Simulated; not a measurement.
# CHB (triplet): one geometry, many settings at distance B1–C2 = 1.621 Å

What do other methods and options give for CHB (triplet) at this geometry, and how long do they take?

Computed with an electronic-structure code, Gaussian basis. Level: the settings change from run to run.

12 further runs of the same task are left out: 1 for a known fault of the program, 8 that didn't finish, 3 set aside as unsound or not needed.

### Step 1. The geometry

The geometry derives from a PBE0/def2-TZVP stationary point (not a proven minimum). One bond is set to the value named and the two fragments are kept rigid.

3 atoms, charge 0, spin multiplicity 3.

Atoms are counted from 1 here; the program's logs count them from 0.

Bond lengths: B1–C2 1.621 Å, C2–H3 1.071 Å. Angles: B1–C2–H3 180.0°.

### Step 2. MRCISD+Q(4,6)/STO-3G

The input, in.yaml:

```yaml
crystal:
  periodic: [false, false, false]
  atoms:
    - {symbol: B, position_ang: [0.000000, 0.000000, 1.437601]}
    - {symbol: C, position_ang: [0.000000, 0.000000, -0.183399]}
    - {symbol: H, position_ang: [0.000000, 0.000000, -1.254201]}
basis:
  gaussian: {orbitals: STO-3G}
magnetization: {spin_polarized: false, initial_magnetization: 2}
correlation: {method: fic_mrcisd_q, electrons: outside_noble_gas, active_space: {window: {electrons: 4, orbitals: 6}, states: [{multiplicity: 3, weights: [1, 1]}], root: 0}}
accuracy: high
```

On the command line:

```bash
> dft run in.yaml --threads 1 --pin off --events-out ev --progress --plain --max-ram 2393MiB
```

Output, cut to the lines that bear on the results:

```text
Functional definition: HF
  name "HF"
  cite "Fock, Z. Phys. 61, 126 (1930) doi:10.1007/BF01340294"
  parent pbe
[...]
168 factors; integrals over basis functions are off by at most 2.3e-8 eV
[...]
mean field -1689.28663834 eV, -62.0801389195 hartree, gradient 1.5e-8 eV, S^2 2.000000; 7 other end points of the search recorded, 0 dependent functions left out
reference -1689.28663834 eV, -62.0801389195 hartree; 7, 5 occupied and 4, 6 virtual orbitals, 168 factors
state -1690.34629131 eV, -62.1190804478 hartree
state -1690.04667975 eV, -62.1080699259 hartree
contracted CI cycle   1: correlation 0.00000000 eV, 0.0000000000 hartree, residual 7.84e0 eV
contracted CI cycle   2: correlation -1.47607568 eV, -0.0542447806 hartree, residual 1.92e0 eV
contracted CI cycle   3: correlation -1.56762998 eV, -0.0576093393 hartree, residual 3.68e-1 eV
contracted CI cycle   4: correlation -1.57068736 eV, -0.0577216958 hartree, residual 7.11e-2 eV
contracted CI cycle   5: correlation -1.57081103 eV, -0.0577262406 hartree, residual 2.05e-2 eV
contracted CI cycle   6: correlation -1.57082076 eV, -0.0577265980 hartree, residual 5.82e-3 eV
contracted CI cycle   7: correlation -1.57082155 eV, -0.0577266271 hartree, residual 1.62e-3 eV
contracted CI cycle   8: correlation -1.57082161 eV, -0.0577266293 hartree, residual 4.45e-4 eV
contracted CI cycle   9: correlation -1.57082161 eV, -0.0577266295 hartree, residual 1.14e-4 eV
[...]
contracted CI cycle  11: correlation -1.76685165 eV, -0.0649306005 hartree, residual 1.89e-5 eV
contracted CI cycle  12: correlation -1.76685165 eV, -0.0649306005 hartree, residual 5.27e-6 eV
contracted CI cycle  13: correlation -1.76685165 eV, -0.0649306005 hartree, residual 1.48e-6 eV
contracted CI cycle   1: correlation 0.00000000 eV, 0.0000000000 hartree, residual 8.46e0 eV
contracted CI cycle   2: correlation -1.65198595 eV, -0.0607093638 hartree, residual 2.07e0 eV
contracted CI cycle   3: correlation -1.76247753 eV, -0.0647698545 hartree, residual 3.99e-1 eV
contracted CI cycle   4: correlation -1.76656314 eV, -0.0649199981 hartree, residual 9.89e-2 eV
contracted CI cycle   5: correlation -1.76682036 eV, -0.0649294506 hartree, residual 3.45e-2 eV
contracted CI cycle   6: correlation -1.76684902 eV, -0.0649305039 hartree, residual 1.03e-2 eV
contracted CI cycle   7: correlation -1.76685144 eV, -0.0649305929 hartree, residual 2.81e-3 eV
contracted CI cycle   8: correlation -1.76685163 eV, -0.0649305998 hartree, residual 8.51e-4 eV
contracted CI cycle   9: correlation -1.76685165 eV, -0.0649306005 hartree, residual 2.62e-4 eV
contracted CI cycle  10: correlation -1.76685165 eV, -0.0649306005 hartree, residual 7.51e-5 eV
contracted CI cycle  11: correlation -1.76685165 eV, -0.0649306005 hartree, residual 1.89e-5 eV
contracted CI cycle  12: correlation -1.76685165 eV, -0.0649306005 hartree, residual 5.27e-6 eV
contracted CI cycle  13: correlation -1.76685165 eV, -0.0649306005 hartree, residual 1.48e-6 eV
state -1690.04667975 eV, -62.1080699259 hartree; corrected -1691.90850613 eV, -62.1764907834 hartree
Total energy: -1691.99242276 eV, -62.1795746629 hartree
```

Wall time 0.72 s (1 thread of Arm Neoverse V2, shared host).

From the report: 56 determinants; active occupations (of the averaged states) 1.43, 1.35, 0.97, 0.18, 0.06, 0.01.

### Step 3. NEVPT2(10,7)/cc-pVDZ

The input, in.yaml:

```yaml
crystal:
  periodic: [false, false, false]
  atoms:
    - {symbol: B, position_ang: [0.000000, 0.000000, 1.437601]}
    - {symbol: C, position_ang: [0.000000, 0.000000, -0.183399]}
    - {symbol: H, position_ang: [0.000000, 0.000000, -1.254201]}
basis:
  gaussian: {orbitals: cc-pVDZ}
magnetization: {spin_polarized: false, initial_magnetization: 2}
correlation: {method: sc_nevpt2, electrons: all, active_space: {window: {electrons: 10, orbitals: 7}, states: [{multiplicity: 3, weights: [1, 1, 0.5, 1]}, {multiplicity: 5, weights: [1]}], root: 0}}
```

Same command.

Output, cut to the lines that bear on the results:

```text
Functional definition: HF
  name "HF"
  cite "Fock, Z. Phys. 61, 126 (1930) doi:10.1007/BF01340294"
  parent pbe
[...]
574 factors; integrals over basis functions are off by at most 2.3e-7 eV
[...]
mean field -1712.54798945 eV, -62.9349778055 hartree, gradient 5.3e-7 eV, S^2 2.000000; 10 other end points of the search recorded, 0 dependent functions left out
reference -1712.54798945 eV, -62.9349778055 hartree; 7, 5 occupied and 26, 28 virtual orbitals, 574 factors
state -1712.87427519 eV, -62.9469685854 hartree
state -1712.54817456 eV, -62.9349846083 hartree
state -1711.51374912 eV, -62.8969701746 hartree
state -1709.56018426 eV, -62.8251779899 hartree
state -1712.87427519 eV, -62.9469685854 hartree; corrected -1716.10473718 eV, -63.0656858737 hartree
state -1712.54817456 eV, -62.9349846083 hartree; corrected -1715.83157642 eV, -63.0556474012 hartree
state -1711.51374912 eV, -62.8969701746 hartree; corrected -1715.22300870 eV, -63.0332829499 hartree
state -1709.56018426 eV, -62.8251779899 hartree; corrected -1712.52323675 eV, -62.9340681607 hartree
state -1710.94566908 eV, -62.8760936180 hartree
state -1710.94566908 eV, -62.8760936180 hartree; corrected -1713.81015098 eV, -62.9813613863 hartree
WARN: 1 active orbitals are nearly empty or full. The corrections depend on them more than the energy does, and are more stable in an active space without them
Total energy: -1716.10473718 eV, -63.0656858737 hartree
```

It took 1 s on 1 thread of Arm Neoverse V2, shared host.

From the report: 92 determinants; active occupations (of the averaged states) 2.00, 2.00, 1.99, 1.21, 1.14, 1.11, 0.55. The report marks this result as in doubt.

### Step 4. CCSD on UHF/STO-3G

The input, in.yaml:

```yaml
crystal:
  periodic: [false, false, false]
  atoms:
    - {symbol: B, position_ang: [0.000000, 0.000000, 1.437601]}
    - {symbol: C, position_ang: [0.000000, 0.000000, -0.183399]}
    - {symbol: H, position_ang: [0.000000, 0.000000, -1.254201]}
basis:
  gaussian: {orbitals: STO-3G}
magnetization: {spin_polarized: true, initial_magnetization: 2}
correlation: {method: ccsd, electrons: all}
scf: {omitted_lower_state_checks: [cluster_reference]}
output: {forces: true}
```

Launched as before.

Output, cut to the lines that bear on the results:

```text
Functional definition: HF
  name "HF"
  cite "Fock, Z. Phys. 61, 126 (1930) doi:10.1007/BF01340294"
  parent pbe
[...]
141 factors; integrals over basis functions are off by at most 3.2e-5 eV
[...]
mean field -1689.74107412 eV, -62.0968391262 hartree, gradient 2.0e-6 eV, S^2 2.385046; 7 other end points of the search recorded, 0 dependent functions left out
reference -1689.74107412 eV, -62.0968391262 hartree; 7, 5 occupied and 4, 6 virtual orbitals, 141 factors
second order -1.16613589 eV of doubles, -0.00000000 eV of singles
cycle   1  -1.54270662 eV  change   -3.8e-1 eV  update   7.5e-2
[...]
cycle  26  -2.18421401 eV  change   -1.5e-6 eV  update   5.8e-7
[...]
WARN: the results are in doubt because the forces break the atoms' symmetry
Total energy: -1691.92528813 eV, -62.1771075105 hartree
Atom 0 at     0.000000     0.000000     1.437601 Å, force    -0.103381    -0.000000    -1.980488 eV/Å
Atom 1 at     0.000000     0.000000    -0.183399 Å, force     0.259880     0.000000     3.698133 eV/Å
Atom 2 at     0.000000     0.000000    -1.254201 Å, force    -0.156500    -0.000000    -1.717645 eV/Å
Dipole moment:     0.010654     0.000000    -0.274132 e Å
In doubt: the forces break the atoms' symmetry
Checks for a lower state left out: cluster_reference
```

It took 0.33 s on 1 thread of Arm Neoverse V2, shared host.

From the report: ⟨S²⟩ of the determinant 2.385 (pure triplet: 2.00); correlation -2.1842 eV; T1 0.081; largest double amplitude 0.12. The program marks this result as in doubt; its last lines say why.

### Step 5. CASSCF(2,3)/def2-mTZVP

The input, in.yaml:

```yaml
crystal:
  periodic: [false, false, false]
  atoms:
    - {symbol: B, position_ang: [0.000000, 0.000000, 1.437601]}
    - {symbol: C, position_ang: [0.000000, 0.000000, -0.183399]}
    - {symbol: H, position_ang: [0.000000, 0.000000, -1.254201]}
basis:
  gaussian: {orbitals: def2-mTZVP}
magnetization: {spin_polarized: false, initial_magnetization: 2}
correlation: {active_space: {window: {electrons: 2, orbitals: 3}}}
scf: {lower_state_search: off}
output: {forces: true}
```

Same command.

Output, cut to the lines that bear on the results:

```text
Functional definition: HF
  name "HF"
  cite "Fock, Z. Phys. 61, 126 (1930) doi:10.1007/BF01340294"
  parent pbe
[...]
387 factors; integrals over basis functions are off by at most 1.1e-3 eV
[...]
mean field -1712.75847461 eV, -62.9427129924 hartree, gradient 1.7e-6 eV, S^2 2.000000; 0 other end points of the search recorded, 0 dependent functions left out
reference -1712.75847461 eV, -62.9427129924 hartree; 7, 5 occupied and 34, 36 virtual orbitals, 387 factors
state -1712.75847461 eV, -62.9427129924 hartree
[...]
Total energy: -1712.75847461 eV, -62.9427129924 hartree
Atom 0 at     0.000000     0.000000     1.437601 Å, force     0.000000     0.000000    -2.836911 eV/Å
Atom 1 at     0.000000     0.000000    -0.183399 Å, force     0.000000     0.000000     2.701988 eV/Å
Atom 2 at     0.000000     0.000000    -1.254201 Å, force    -0.000000    -0.000000     0.134923 eV/Å
Dipole moment:    -0.000000    -0.000000    -0.575776 e Å
Checks for a lower state left out: stability, starts, cluster_reference, orbital_swaps, neighbouring_geometries, increment
```

Run time: 0.18 s. Hardware: 1 thread of Arm Neoverse V2, shared host.

From the report: 9 determinants; active occupations 1.00, 1.00, 0.00. With so small a space the active step adds no correlation: the energy is the mean field's.

### Step 6. CCSD on UHF/cc-pVDZ

The input, in.yaml:

```yaml
crystal:
  periodic: [false, false, false]
  atoms:
    - {symbol: B, position_ang: [0.000000, 0.000000, 1.437601]}
    - {symbol: C, position_ang: [0.000000, 0.000000, -0.183399]}
    - {symbol: H, position_ang: [0.000000, 0.000000, -1.254201]}
basis:
  gaussian: {orbitals: cc-pVDZ}
magnetization: {spin_polarized: true, initial_magnetization: 2}
correlation: {method: ccsd, electrons: outside_noble_gas, diis_vectors: 4}
```

The command is unchanged.

Output, cut to the lines that bear on the results:

```text
Functional definition: HF
  name "HF"
  cite "Fock, Z. Phys. 61, 126 (1930) doi:10.1007/BF01340294"
  parent pbe
[...]
310 factors; integrals over basis functions are off by at most 1.1e-3 eV
[...]
mean field -1712.82246083 eV, -62.9450644428 hartree, gradient 2.3e-6 eV, S^2 2.270666; 14 other end points of the search recorded, 0 dependent functions left out
determinant -1712.82246083 eV, -62.9450644428 hartree, with singles and doubles -1717.51212082 eV, -63.1174062687 hartree
determinant -1711.96002930 eV, -62.9133706686 hartree, with singles and doubles -1717.00088682 eV, -63.0986187656 hartree
determinant -1711.65165924 eV, -62.9020382779 hartree, with singles and doubles -1717.00216777 eV, -63.0986658398 hartree
determinant -1711.60748873 eV, -62.9004150417 hartree, with singles and doubles -1717.06028537 eV, -63.1008016220 hartree
[...]
determinant -1711.60748873 eV, -62.9004150417 hartree, with singles and doubles -1717.05467826 eV, -63.1005955647 hartree
determinant -1711.58165963 eV, -62.8994658396 hartree, with singles and doubles -1717.04358794 eV, -63.1001880029 hartree
determinant -1712.76032815 eV, -62.9427811087 hartree, with singles and doubles -1717.55068563 eV, -63.1188234994 hartree
determinant -1712.76032815 eV, -62.9427811087 hartree, with singles and doubles -1717.55058640 eV, -63.1188198525 hartree
2 core orbitals not correlated: weight in the atoms' cores, before any rotation towards them, 1.000 or more for the frozen orbitals, at most 0.000 for the correlated occupied ones
reference -1712.76032815 eV, -62.9427811087 hartree; 5, 3 occupied and 26, 28 virtual orbitals, 310 factors
second order -3.76973403 eV of doubles, -0.00000000 eV of singles
cycle   1  -4.79026484 eV  change   -6.6e-6 eV  update   2.8e-6
cycle   2  -4.79026954 eV  change   -4.7e-6 eV  update   1.7e-6
Total energy: -1717.55059768 eV, -63.1188202672 hartree
```

Run time: 2 s. Hardware: 1 thread of Arm Neoverse V2, shared host.

From the report: ⟨S²⟩ of the determinant 2.027 (pure triplet: 2.00); correlation -4.7903 eV; T1 0.021; largest double amplitude 0.09.

### Step 7. CASCI(2,4)/cc-pVDZ

The input, in.yaml:

```yaml
crystal:
  periodic: [false, false, false]
  atoms:
    - {symbol: B, position_ang: [0.000000, 0.000000, 1.437601]}
    - {symbol: C, position_ang: [0.000000, 0.000000, -0.183399]}
    - {symbol: H, position_ang: [0.000000, 0.000000, -1.254201]}
basis:
  gaussian: {orbitals: cc-pVDZ}
magnetization: {spin_polarized: false, initial_magnetization: 2}
correlation: {active_space: {window: {electrons: 2, orbitals: 4}, fixed_orbitals: true, states: [{multiplicity: 3, weights: [1, 0.5, 1, 1]}]}}
scf: {lower_state_search: light}
```

The command is unchanged.

Output:

```text
Functional definition: HF
  name "HF"
  cite "Fock, Z. Phys. 61, 126 (1930) doi:10.1007/BF01340294"
  parent pbe
  exchange = exact_x
  correlation = 0
574 factors; integrals over basis functions are off by at most 2.3e-7 eV
mean field evaluation 1: about -1711.7378 eV, gradient 1.0e1 eV
mean field evaluation 2: about -1711.7384 eV, gradient 1.0e1 eV
mean field evaluation 4: about -1712.5255 eV, gradient 1.5e0 eV
mean field evaluation 8: about -1712.5480 eV, gradient 7.4e-5 eV
mean field evaluation 16: about -1711.5050 eV, gradient 2.2e-2 eV
mean field evaluation 32: about -1705.6601 eV, gradient 8.0e-1 eV
mean field evaluation 64: about -1705.6660 eV, gradient 1.3e-2 eV
mean field -1712.54798945 eV, -62.9349778055 hartree, gradient 5.3e-7 eV, S^2 2.000000; 10 other end points of the search recorded, 0 dependent functions left out
reference -1712.54798945 eV, -62.9349778055 hartree; 7, 5 occupied and 26, 28 virtual orbitals, 574 factors
state -1712.58504704 eV, -62.9363396471 hartree
state -1705.34809057 eV, -62.6703864019 hartree
state -1705.34809057 eV, -62.6703864019 hartree
state -1705.20352541 eV, -62.6650737305 hartree
Total energy: -1707.37448809 eV, -62.7448551372 hartree
```

It took 0.3 s on 1 thread of Arm Neoverse V2, shared host.

From the report: 8 determinants; active occupations (of the averaged states) 0.64, 0.64, 0.36, 0.36.

### Step 8. CASCI(8,6)/STO-3G

The input, in.yaml:

```yaml
crystal:
  periodic: [false, false, false]
  atoms:
    - {symbol: B, position_ang: [0.000000, 0.000000, 1.437601]}
    - {symbol: C, position_ang: [0.000000, 0.000000, -0.183399]}
    - {symbol: H, position_ang: [0.000000, 0.000000, -1.254201]}
basis:
  gaussian: {orbitals: STO-3G}
magnetization: {spin_polarized: false, initial_magnetization: 2}
correlation: {active_space: {window: {electrons: 8, orbitals: 6}, fixed_orbitals: true, states: [{multiplicity: 3, weights: [0.5, 1, 1]}, {multiplicity: 5, weights: [1]}], root: 0}}
```

The command is unchanged.

Output, cut to the lines that bear on the results:

```text
Functional definition: HF
  name "HF"
  cite "Fock, Z. Phys. 61, 126 (1930) doi:10.1007/BF01340294"
  parent pbe
[...]
166 factors; integrals over basis functions are off by at most 3.2e-8 eV
[...]
mean field -1689.28663834 eV, -62.0801389194 hartree, gradient 7.4e-6 eV, S^2 2.000000; 7 other end points of the search recorded, 0 dependent functions left out
reference -1689.28663834 eV, -62.0801389194 hartree; 7, 5 occupied and 4, 6 virtual orbitals, 166 factors
state -1689.84190752 eV, -62.1005446855 hartree
state -1689.54568843 eV, -62.0896588345 hartree
state -1687.69269819 eV, -62.0215626992 hartree
state -1687.98590645 eV, -62.0323379040 hartree
WARN: the results are in doubt because the space or a class takes a part of the degenerate orbitals at 9.1186 eV
Total energy: -1689.84190752 eV, -62.1005446855 hartree
In doubt: the space or a class takes a part of the degenerate orbitals at 9.1186 eV
```

It took 0.09 s on 1 thread of Arm Neoverse V2, shared host.

From the report: 52 determinants; active occupations (of the averaged states) 2.00, 1.99, 1.26, 1.15, 1.14, 0.46. Mind the lines of doubt at the end of the log.

### Step 9. NEVPT2(4,3)/cc-pVDZ

The input, in.yaml:

```yaml
crystal:
  periodic: [false, false, false]
  atoms:
    - {symbol: B, position_ang: [0.000000, 0.000000, 1.437601]}
    - {symbol: C, position_ang: [0.000000, 0.000000, -0.183399]}
    - {symbol: H, position_ang: [0.000000, 0.000000, -1.254201]}
basis:
  gaussian: {orbitals: cc-pVDZ}
magnetization: {spin_polarized: false, initial_magnetization: 2}
correlation: {method: sc_nevpt2, electrons: all, active_space: {window: {electrons: 4, orbitals: 3}}}
```

Launched as before.

Output, cut to the lines that bear on the results:

```text
Functional definition: HF
  name "HF"
  cite "Fock, Z. Phys. 61, 126 (1930) doi:10.1007/BF01340294"
  parent pbe
[...]
310 factors; integrals over basis functions are off by at most 1.1e-3 eV
[...]
mean field -1712.54798258 eV, -62.9349775531 hartree, gradient 5.3e-7 eV, S^2 2.000000; 10 other end points of the search recorded, 0 dependent functions left out
reference -1712.54798258 eV, -62.9349775531 hartree; 7, 5 occupied and 26, 28 virtual orbitals, 310 factors
state -1712.54798258 eV, -62.9349775531 hartree
state -1712.54798258 eV, -62.9349775531 hartree; corrected -1716.45302266 eV, -63.0784851292 hartree
state -1711.50496841 eV, -62.8966474894 hartree
state -1711.50496841 eV, -62.8966474894 hartree; corrected -1716.18793890 eV, -63.0687434808 hartree
state -1712.54798258 eV, -62.9349775531 hartree; corrected -1716.45302266 eV, -63.0784851292 hartree
WARN: 1 active orbitals are nearly empty or full. The corrections depend on them more than the energy does, and are more stable in an active space without them
Total energy: -1716.45302266 eV, -63.0784851292 hartree
```

It took 0.69 s on 1 thread of Arm Neoverse V2, shared host.

From the report: 2 determinants; active occupations 2.00, 1.00, 1.00. The report marks this result as in doubt.

### Step 10. HF/def2-SVP

The input, in.yaml:

```yaml
crystal:
  periodic: [false, false, false]
  atoms:
    - {symbol: B, position_ang: [0.000000, 0.000000, 1.437601]}
    - {symbol: C, position_ang: [0.000000, 0.000000, -0.183399]}
    - {symbol: H, position_ang: [0.000000, 0.000000, -1.254201]}
basis:
  gaussian: {orbitals: def2-SVP}
magnetization: {spin_polarized: true, initial_magnetization: 2}
hamiltonian: {xc: hf}
output: {orbitals: {seedname: orbitals}}
```

Launched as before.

Output:

```text
Functional definition: HF
  name "HF"
  cite "Fock, Z. Phys. 61, 126 (1930) doi:10.1007/BF01340294"
  parent pbe
  exchange = exact_x
  correlation = 0
345 factors; integrals over basis functions are off by at most 1.1e-3 eV
mean field evaluation 1: about -1710.2536 eV, gradient 8.3e0 eV
mean field evaluation 2: about -1710.2544 eV, gradient 8.3e0 eV
mean field evaluation 4: about -1711.1165 eV, gradient 9.9e-1 eV
mean field evaluation 8: about -1711.1402 eV, gradient 3.1e-4 eV
mean field evaluation 16: about -1711.1580 eV, gradient 1.1e0 eV
mean field evaluation 32: about -1711.1550 eV, gradient 9.8e-1 eV
mean field evaluation 64: about -1710.1322 eV, gradient 6.5e-1 eV
mean field evaluation 96: about -1710.2790 eV, gradient 1.8e0 eV
mean field evaluation 128: about -1711.2249 eV, gradient 3.2e-5 eV
mean field -1711.22492670 eV, -62.8863561462 hartree, gradient 3.2e-5 eV, S^2 2.307920; 4 other end points of the search recorded, 0 dependent functions left out
reference -1711.22492670 eV, -62.8863561462 hartree; 7, 5 occupied and 26, 28 virtual orbitals, 345 factors
Total energy: -1711.22492670 eV, -62.8863561462 hartree
```

Run time: 0.24 s. Hardware: 1 thread of Arm Neoverse V2, shared host.

From the report: ⟨S²⟩ of the determinant 2.308 (pure triplet: 2.00).

### Step 11. The runs in one table

Where basis and cores are those of an earlier UCCSDT(Q)/cc-pVDZ run (-1717.7349 eV), and the state is the same kind, the miss against it is given. † marks a result that the program doubts.

```csv
level,correlated,functions,energy (eV),from UCCSDT(Q) (meV),time
"MRCISD+Q(4,6)/STO-3G (lowest root of an average)",outside noble gas,11,-1691.9924,,0.72 s
"NEVPT2(10,7)/cc-pVDZ (lowest root of an average) †",all,33,-1716.1047,,1 s
CCSD on UHF/STO-3G †,all,11,-1691.9253,,0.33 s
"CASSCF(2,3)/def2-mTZVP",,41,-1712.7585,,0.18 s
CCSD on UHF/cc-pVDZ,outside noble gas,33,-1717.5506,184.3,2 s
"CASCI(2,4)/cc-pVDZ (mean of several states)",,33,-1707.3745,,0.3 s
"CASCI(8,6)/STO-3G (lowest root of an average) †",,11,-1689.8419,,0.09 s
"NEVPT2(4,3)/cc-pVDZ †",all,33,-1716.4530,,0.69 s
HF/def2-SVP,,33,-1711.2249,,0.24 s
```

### Step 12. What came out

```
quantity                                                    value
    runs                                                        9
quickest  CASCI(8,6)/STO-3G (lowest root of an average) †, 0.09 s
 slowest                                 CCSD on UHF/cc-pVDZ, 2 s
```

**Reading.** Total energies in different bases, with other cores or another treatment of relativity can't be set against each other. CCSD on UHF/cc-pVDZ took 22 times as long as CASCI(8,6)/STO-3G (lowest root of an average) †; the jobs differ in more than the method.
